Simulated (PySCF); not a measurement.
All values below come from PySCF with PBE-D3(BJ)/def2-TZVP // B3LYP-D3(BJ)/def2-TZVP.

```python
import json, numpy as np
from pyscf import gto, dft
from fastk import lowrank_exchange
atoms = """
C     -1.124292    -0.286001     0.105513
C      0.143630     0.570662     0.187049
C      1.342470    -0.167309    -0.343269
O      2.062269     0.222379    -1.225238
H     -1.380572    -0.506888    -0.931673
H     -1.968743     0.233321     0.558575
H     -0.995476    -1.234968     0.630543
H      0.037097     1.506606    -0.361935
H      0.350400     0.812477     1.236468
H      1.533218    -1.150278     0.143968
"""
def scf(charge, spin, dm0=None):
    mol = gto.M(atom=atoms, basis='def2-tzvp', ecp={}, charge=charge, spin=spin, verbose=4, max_memory=5040)
    mf = dft.KS(mol, xc='pbe').density_fit(auxbasis="def2-universal-jkfit")
    mf.disp = 'd3bj'
    mf.grids.level = 3
    mf.conv_tol = 1e-8
    mf.max_cycle = 60
    mf.kernel(dm0)
    if not mf.converged:
        mf = mf.newton().run(mf.mo_coeff, mf.mo_occ).undo_soscf()
    return mf
mf = scf(0, 0)
lowrank_exchange(mf)  # same exchange matrices as the stock routine, built faster for response steps
e, occ = np.ravel(mf.mo_energy), np.ravel(mf.mo_occ)
ev = 27.211386245988
occupied, empty = np.sort(e[occ > 0]) * ev, np.sort(e[occ == 0]) * ev
print("highest occupied levels (eV):", np.round(occupied[-6:], 3))
print("lowest empty levels (eV):", np.round(empty[:6], 3))
res = dict(converged=bool(mf.converged), energy=mf.e_tot, dispersion=float(mf.get_dispersion()) if mf.do_disp() else 0.0, nlc=bool(mf.do_nlc()), nao=mf.mol.nao, cycles=mf.cycles,
           occupied=occupied[-8:].tolist(), empty=empty[:8].tolist(), dipole=mf.dip_moment().tolist(), s2=float(mf.spin_square()[0]),
           mulliken=mf.mulliken_pop(verbose=3)[1].tolist(), meta_lowdin=mf.mulliken_meta(verbose=3)[1].tolist())
mf.grids = dft.gen_grid.Grids(mf.mol).set(level=1).build()  # coarser grid for the response steps
for singlet, n in ((True, 6), (False, 3)):
    td = mf.TDA(); td.singlet = singlet; td.nstates = n; td.conv_tol = 1e-4; td.kernel(); td.analyze(verbose=3)
    res["singlets" if singlet else "triplets"] = dict(e=(td.e * ev).tolist(), converged=np.ravel(td.converged).tolist(), f=td.oscillator_strength().tolist() if singlet else None)
dm = mf.make_rdm1()
res["vertical"] = []
for charge, spin in [(1, 1)]:
    ion = scf(charge, spin, np.array([dm / 2, dm / 2]) if dm.ndim == 2 else dm.sum(0))
    res["vertical"].append(dict(charge=charge, spin=spin, energy=ion.e_tot, converged=bool(ion.converged), s2=float(ion.spin_square()[0]), homo=float(np.ravel(ion.mo_energy)[np.ravel(ion.mo_occ) > 0].max() * ev)))
json.dump(res, open("result.json", "w"))
```

Output (fastk is a local helper that only speeds up exchange builds; the second block of atomic charges is the meta-Löwdin one):

```
nuclear repulsion = 116.771664884525
number of shells = 68
number of NR pGTOs = 232
number of NR cGTOs = 160
basis = def2-tzvp
ecp = {}

******** <class 'pyscf.df.df_jk.DFRKS'> ********
method = DFRKS
initial guess = minao
damping factor = 0
level_shift factor = 0
DIIS = <class 'pyscf.scf.diis.CDIIS'>
diis_start_cycle = 1
diis_space = 8
diis_damp = 0
SCF conv_tol = 1e-08
SCF conv_tol_grad = None
SCF max_cycles = 60
direct_scf = False
XC library pyscf.dft.libxc version 7.1.2
    S. Lehtola, C. Steigemann, M. J. T. Oliveira, and M. A. L. Marques,  SoftwareX 7, 1–5 (2018)
XC functionals = pbe
    J. P. Perdew, K. Burke, and M. Ernzerhof,  Phys. Rev. Lett. 77, 3865 (1996)
    J. P. Perdew, K. Burke, and M. Ernzerhof,  Phys. Rev. Lett. 78, 1396 (1997)
    J. P. Perdew, K. Burke, and M. Ernzerhof,  Phys. Rev. Lett. 77, 3865 (1996)
    J. P. Perdew, K. Burke, and M. Ernzerhof,  Phys. Rev. Lett. 78, 1396 (1997)
radial grids:
    Treutler-Ahlrichs [JCP 102, 346 (1995); DOI:10.1063/1.469408] (M4) radial grids

becke partition: Becke, JCP 88, 2547 (1988); DOI:10.1063/1.454033
grids dens level: 3
symmetrized grids: False
small_rho_cutoff = 0
Initial guess from minao.
tot grids = 115288
Calc dispersion correction with DFTD3.
Parameters: xc=pbe, version=d3bj, atm=False
init E= -193.155877901741
  HOMO = -0.321325993197718  LUMO = -0.126656514315652  gap/eV = 5.29723
cycle= 1 E= -192.826602120293  delta_E= 0.329  |g|= 0.871  |ddm|= 2.24
  HOMO = -0.0421425337949799  LUMO = 0.032055618870188  gap/eV = 2.01903
cycle= 2 E= -191.736622004585  delta_E= 1.09  |g|= 2.37  |ddm|= 13.3
  HOMO = -0.214854484622141  LUMO = -0.0603692151857302  gap/eV = 4.20376
cycle= 3 E= -192.950448628358  delta_E= -1.21  |g|= 0.349  |ddm|= 12.7
  HOMO = -0.216863232882147  LUMO = -0.074819610274826  gap/eV = 3.86520
cycle= 4 E= -192.975150936971  delta_E= -0.0247  |g|= 0.158  |ddm|= 0.35
  HOMO = -0.212994691425294  LUMO = -0.0714516666541911  gap/eV = 3.85158
cycle= 5 E= -192.980795524155  delta_E= -0.00564  |g|= 0.0242  |ddm|= 0.114
  HOMO = -0.211726154788497  LUMO = -0.0692945497980197  gap/eV = 3.87576
cycle= 6 E= -192.980935118822  delta_E= -0.00014  |g|= 0.00725  |ddm|= 0.0234
  HOMO = -0.212713274618004  LUMO = -0.0702961528757413  gap/eV = 3.87537
cycle= 7 E= -192.980947591063  delta_E= -1.25e-05  |g|= 0.0017  |ddm|= 0.0143
  HOMO = -0.212663752763628  LUMO = -0.0701480351175299  gap/eV = 3.87805
cycle= 8 E= -192.980948182695  delta_E= -5.92e-07  |g|= 0.000456  |ddm|= 0.00166
  HOMO = -0.212703027539717  LUMO = -0.0701852045175571  gap/eV = 3.87811
cycle= 9 E= -192.980948237477  delta_E= -5.48e-08  |g|= 7.15e-05  |ddm|= 0.000717
  HOMO = -0.212705137476409  LUMO = -0.0701864882288348  gap/eV = 3.87813
cycle= 10 E= -192.980948238542  delta_E= -1.06e-09  |g|= 2.9e-05  |ddm|= 9.12e-05
  HOMO = -0.212702819619846  LUMO = -0.0701825985790023  gap/eV = 3.87817
Extra cycle  E= -192.980948238036  delta_E= 5.06e-10  |g|= 5.67e-05  |ddm|= 5.83e-05
converged SCF energy = -192.980948238036
highest occupied levels (eV): [-10.817 -10.043  -9.366  -8.997  -8.663  -5.788]
lowest empty levels (eV): [-1.91   0.518  1.349  1.447  2.18   2.359]
Calc dispersion correction with DFTD3.
Parameters: xc=pbe, version=d3bj, atm=False
Dipole moment(X, Y, Z, Debye): -2.03083, -0.39607,  1.85949
 ** Mulliken atomic charges  **
charge of    0C =     -0.37877
charge of    1C =     -0.08696
charge of    2C =      0.05648
charge of    3O =     -0.21597
charge of    4H =      0.12892
charge of    5H =      0.13090
charge of    6H =      0.11794
charge of    7H =      0.10043
charge of    8H =      0.10494
charge of    9H =      0.04208
 ** Mulliken atomic charges  **
charge of    0C =     -0.34662
charge of    1C =     -0.24753
charge of    2C =      0.26725
charge of    3O =     -0.36287
charge of    4H =      0.12251
charge of    5H =      0.12758
charge of    6H =      0.11794
charge of    7H =      0.12777
charge of    8H =      0.13181
charge of    9H =      0.06216
tot grids = 35552

******** <class 'pyscf.tdscf.rks.TDA'> for <class 'pyscf.df.df_jk.DFRKS'> ********
nstates = 6 singlet
deg_eia_thresh = 1.000e-03
wfnsym = None
conv_tol = 0.0001
eigh lindep = 1e-12
eigh level_shift = 0
eigh max_cycle = 100

Excitation energies (eV)
[4.13479741 6.3965538  6.9481746  7.22623358 7.3248987  7.48355046]

** Singlet excitation energies and oscillator strengths **
Excited State   1:      4.13480 eV    299.86 nm  f=0.0001
Excited State   2:      6.39655 eV    193.83 nm  f=0.0048
Excited State   3:      6.94817 eV    178.44 nm  f=0.0061
Excited State   4:      7.22623 eV    171.58 nm  f=0.0358
Excited State   5:      7.32490 eV    169.26 nm  f=0.0683
Excited State   6:      7.48355 eV    165.68 nm  f=0.0090

******** <class 'pyscf.tdscf.rks.TDA'> for <class 'pyscf.df.df_jk.DFRKS'> ********
nstates = 3 triplet
deg_eia_thresh = 1.000e-03
wfnsym = None
conv_tol = 0.0001
eigh lindep = 1e-12
eigh level_shift = 0
eigh max_cycle = 100

Excitation energies (eV)
[3.48883919 6.03483319 6.22754994]

** Triplet excitation energies and oscillator strengths **
Excited State   1:      3.48884 eV    355.37 nm  f=0.0000
Excited State   2:      6.03483 eV    205.45 nm  f=0.0000
Excited State   3:      6.22755 eV    199.09 nm  f=0.0000

nuclear repulsion = 116.771664884525
number of shells = 68
number of NR pGTOs = 232
number of NR cGTOs = 160
basis = def2-tzvp
ecp = {}

******** <class 'pyscf.df.df_jk.DFUKS'> ********
method = DFUKS
initial guess = minao
damping factor = 0
level_shift factor = 0
DIIS = <class 'pyscf.scf.diis.CDIIS'>
diis_start_cycle = 1
diis_space = 8
diis_damp = 0
SCF conv_tol = 1e-08
SCF conv_tol_grad = None
SCF max_cycles = 60
direct_scf = False
number electrons alpha = 16  beta = 15
XC library pyscf.dft.libxc version 7.1.2
    S. Lehtola, C. Steigemann, M. J. T. Oliveira, and M. A. L. Marques,  SoftwareX 7, 1–5 (2018)
XC functionals = pbe
    J. P. Perdew, K. Burke, and M. Ernzerhof,  Phys. Rev. Lett. 77, 3865 (1996)
    J. P. Perdew, K. Burke, and M. Ernzerhof,  Phys. Rev. Lett. 78, 1396 (1997)
    J. P. Perdew, K. Burke, and M. Ernzerhof,  Phys. Rev. Lett. 77, 3865 (1996)
    J. P. Perdew, K. Burke, and M. Ernzerhof,  Phys. Rev. Lett. 78, 1396 (1997)
radial grids:
    Treutler-Ahlrichs [JCP 102, 346 (1995); DOI:10.1063/1.469408] (M4) radial grids

becke partition: Becke, JCP 88, 2547 (1988); DOI:10.1063/1.454033
grids dens level: 3
symmetrized grids: False
small_rho_cutoff = 0
tot grids = 115288
Calc dispersion correction with DFTD3.
Parameters: xc=pbe, version=d3bj, atm=False
init E= -192.980948238036
  alpha nocc = 16  HOMO = -0.212700233048377  LUMO = -0.0701862455066475
  beta  nocc = 15  HOMO = -0.318375135353586  LUMO = -0.21270023304838

WARN: HOMO -0.212700233048377 >= LUMO -0.21270023304838

cycle= 1 E= -192.538744779537  delta_E= 0.442  |g|= 0.412  |ddm|= 0.825
  alpha nocc = 16  HOMO = -0.521250284151567  LUMO = -0.451364444373954
  beta  nocc = 15  HOMO = -0.524989270164957  LUMO = -0.520145437790314
  HOMO = -0.521250284152  LUMO = -0.52014543779  gap/eV = 0.03006
cycle= 2 E= -191.741581136249  delta_E= 0.797  |g|= 1.32  |ddm|= 1.17
  alpha nocc = 16  HOMO = -0.555251833881346  LUMO = -0.363961727865512
  beta  nocc = 15  HOMO = -0.570207058996811  LUMO = -0.510851979266487
  HOMO = -0.555251833881  LUMO = -0.510851979266  gap/eV = 1.20818
cycle= 3 E= -192.609382597492  delta_E= -0.868  |g|= 0.177  |ddm|= 0.819
  alpha nocc = 16  HOMO = -0.530648922341116  LUMO = -0.352131537903261
  beta  nocc = 15  HOMO = -0.52568575182817  LUMO = -0.493665012956729
  HOMO = -0.525685751828  LUMO = -0.493665012957  gap/eV = 0.87133
cycle= 4 E= -192.62218432019  delta_E= -0.0128  |g|= 0.0923  |ddm|= 0.182
  alpha nocc = 16  HOMO = -0.533843256963936  LUMO = -0.348921479091647
  beta  nocc = 15  HOMO = -0.53190988594001  LUMO = -0.49101337415447
  HOMO = -0.53190988594  LUMO = -0.491013374154  gap/eV = 1.11285
cycle= 5 E= -192.626793892957  delta_E= -0.00461  |g|= 0.0164  |ddm|= 0.0727
  alpha nocc = 16  HOMO = -0.534140954930897  LUMO = -0.350604178324446
  beta  nocc = 15  HOMO = -0.532647863608268  LUMO = -0.4910379522771
  HOMO = -0.532647863608  LUMO = -0.491037952277  gap/eV = 1.13226
cycle= 6 E= -192.626939267664  delta_E= -0.000145  |g|= 0.00623  |ddm|= 0.0161
  alpha nocc = 16  HOMO = -0.534242180055202  LUMO = -0.350119559455379
  beta  nocc = 15  HOMO = -0.53294687611045  LUMO = -0.49076311338429
  HOMO = -0.53294687611  LUMO = -0.490763113384  gap/eV = 1.14788
cycle= 7 E= -192.626956742648  delta_E= -1.75e-05  |g|= 0.00243  |ddm|= 0.00542
  alpha nocc = 16  HOMO = -0.534065002721985  LUMO = -0.350627840423289
  beta  nocc = 15  HOMO = -0.532851013147905  LUMO = -0.490945527113457
  HOMO = -0.532851013148  LUMO = -0.490945527113  gap/eV = 1.14031
cycle= 8 E= -192.62696010312  delta_E= -3.36e-06  |g|= 0.00085  |ddm|= 0.00203
  alpha nocc = 16  HOMO = -0.534028275012197  LUMO = -0.350621156010753
  beta  nocc = 15  HOMO = -0.532826085488981  LUMO = -0.49094008970722
  HOMO = -0.532826085489  LUMO = -0.490940089707  gap/eV = 1.13978
cycle= 9 E= -192.626960426112  delta_E= -3.23e-07  |g|= 0.000468  |ddm|= 0.000745
  alpha nocc = 16  HOMO = -0.534029704464609  LUMO = -0.350705266738842
  beta  nocc = 15  HOMO = -0.532833881292635  LUMO = -0.490976177030237
  HOMO = -0.532833881293  LUMO = -0.49097617703  gap/eV = 1.13901
cycle= 10 E= -192.626960507824  delta_E= -8.17e-08  |g|= 0.000237  |ddm|= 0.000377
  alpha nocc = 16  HOMO = -0.534039184639734  LUMO = -0.350674534614861
  beta  nocc = 15  HOMO = -0.532841719109165  LUMO = -0.490947900823858
  HOMO = -0.532841719109  LUMO = -0.490947900824  gap/eV = 1.13999
cycle= 11 E= -192.626960538547  delta_E= -3.07e-08  |g|= 6.92e-05  |ddm|= 0.00021
  alpha nocc = 16  HOMO = -0.534034798125037  LUMO = -0.350690165473996
  beta  nocc = 15  HOMO = -0.532837728403386  LUMO = -0.490954867942019
  HOMO = -0.532837728403  LUMO = -0.490954867942  gap/eV = 1.13969
cycle= 12 E= -192.626960542855  delta_E= -4.31e-09  |g|= 1.86e-05  |ddm|= 9.77e-05
  alpha nocc = 16  HOMO = -0.534036400401613  LUMO = -0.350686709382007
  beta  nocc = 15  HOMO = -0.532838446028066  LUMO = -0.490949580551369
  HOMO = -0.532838446028  LUMO = -0.490949580551  gap/eV = 1.13985
Extra cycle  E= -192.626960541454  delta_E= 1.4e-09  |g|= 5.93e-05  |ddm|= 4.7e-05
converged SCF energy = -192.626960541454  <S^2> = 0.75343623  2S+1 = 2.0034333
```

Cost: around 90 core-seconds (rough).
